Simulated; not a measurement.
Sc2Co in space group I4/mcm (No. 140; Co on 4a, Sc on 8h), DFT-PBEsol with PAW potentials, all energies at zero smearing, with the estimated change up to a 700 eV cutoff added, with one set of potentials and settings (totals compare only within such a set). Cell of 6 atoms (2 Co, 4 Sc): -18633.017 eV.

```csv
element,reference phase,E (eV/atom)
Co,"P6_3/mmc, 2 atoms in the cell, spin-polarised",-5092.9959
Sc,"P6_3/mmc, 2 atoms in the cell",-2111.3699
```

Formation energy per atom, worked out: (-18633.017 − 2×(-5092.9959) − 4×(-2111.3699))/6 = -0.258 eV/atom (-25 kJ per mol of atoms), at 0 K, without zero-point energy or fitted corrections.

Measured, for comparison: ΔH_f (eV/atom) -0.28 [room temperature; 298 K; as given in Amanda Wang, Ryan Kingsbury, Matthew McDermott et al., Scientific Reports (2021), doi:10.1038/s41598-021-94550-5] against -0.26. The calculation is for a static lattice.

The workflow started from an entry of the Crystallography Open Database (COD). Its standing as an ambient phase is unchecked. The PBEsol relaxation kept the symmetry of its start; its stability against distortions is not shown here. The workflow began spin-polarised and lost its moments. The references are the lowest solids computed at this level, not always the standard phases.

Potentials: the later of the program's two PAW sets.
